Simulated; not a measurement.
We consider rock-salt EuTe, described by r²SCAN (plane waves, PAW).

Numerical settings: plane-wave cutoff 560 eV, 14×14×14 k mesh, Fermi–Dirac smearing 0.05 eV, spin-polarised with parallel moments, scalar-relativistic PAW data made under PBE.

Energies at three volumes about the minimum:

```
V (Å³/atom)  E − E_lowest (meV/atom)
-----------  -----------------------
34.584                          1.61
35.290                          0.00
35.996                          1.49
```

Q: Fit a parabola by hand: where is the minimum, and what is the bulk modulus?

A: Slopes: (0.00 − 1.61)/(35.290 − 34.584) = -2.280 and (1.49 − 0.00)/(35.996 − 35.290) = 2.110 meV/Å³. Curvature E″ = 2 × (2.110 − (-2.280))/(35.996 − 34.584) = 6.218 meV/Å⁶. From the middle of the first interval, the slope vanishes at V0 = 34.9370 − (-2.280)/6.218 = 35.304 Å³/atom. B = V0 E″ = 35.304 × 6.218 meV/Å³ × 0.1602 GPa per meV/Å³ = 35.2 GPa. The full Birch–Murnaghan fit to all volumes gives V0 = 35.292 Å³/atom and B0 = 35.1 GPa.

Measured, for comparison: equilibrium volume per atom 35.90 Å³/atom (temperature not stated, no zero-point or thermal correction; as tabulated in Söllinger et al. (2010), arXiv:0907.3836). Computed less measured: equilibrium volume per atom -1.7 %. A static lattice is as a rule a little smaller and stiffer than an uncorrected measurement, which can account for part of this in the equilibrium volume per atom.

Note: the magnetic order was assumed, not searched for or taken from measurement; the 4f shell is treated without U or exact exchange, so its levels and filling can be wrong.

The program is a quantum-chemistry and plane-wave code.
